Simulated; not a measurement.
Ag2O:
```
CELL_PARAMETERS angstrom
      4.81217     0.00000     0.00000
      0.00000     4.81217     0.00000
      0.00000     0.00000     4.81217
ATOMIC_POSITIONS crystal
  Ag 0.75000 0.75000 0.75000
  Ag 0.75000 0.25000 0.25000
  Ag 0.25000 0.25000 0.75000
  Ag 0.25000 0.75000 0.25000
  O  0.00000 0.00000 0.00000
  O  0.50000 0.50000 0.50000
```

Relaxed with PBE. Special points in fractions of this cell's reciprocal vectors: Γ (0.000, 0.000, 0.000); X (0.000, 0.500, 0.000); M (0.500, 0.500, 0.000); R (0.500, 0.500, 0.500).

Q: List the band energies nearest the Fermi level at these points for DFT-PBE with spin–orbit coupling with PAW potentials.

A: In eV from the Fermi level; about four levels below and three above (degenerate sets whole), none deeper than 8.9 eV; points with the same levels are listed once.

| k | below | above |
|---|---|---|
| Γ | -0.15 -0.15 -0.15 -0.15 -0.13 -0.13 | 0.05 0.05 2.12 2.12 2.12 2.12 |
| X | -0.51 -0.51 -0.51 -0.51 | 1.92 1.92 1.92 1.92 |
| M | -0.83 -0.83 -0.83 -0.83 | 2.02 2.02 2.02 2.02 |
| R | -0.79 -0.79 -0.79 -0.79 -0.59 -0.59 | 2.50 2.50 2.68 2.68 2.68 2.68 |

Space group Pn-3m. The cell was relaxed with PBE under the symmetry of its start; of distortions, only those at the zone centre were tested. No spin polarisation was allowed. The measured gap is 1.20 eV (photoconductivity; temperature not stated; as given in Jiangang He, Cesare Franchini, Journal of Physics Condensed Matter (2017), arXiv:1706.08159), which this level misses.

Potentials: the later of the program's two PAW sets.
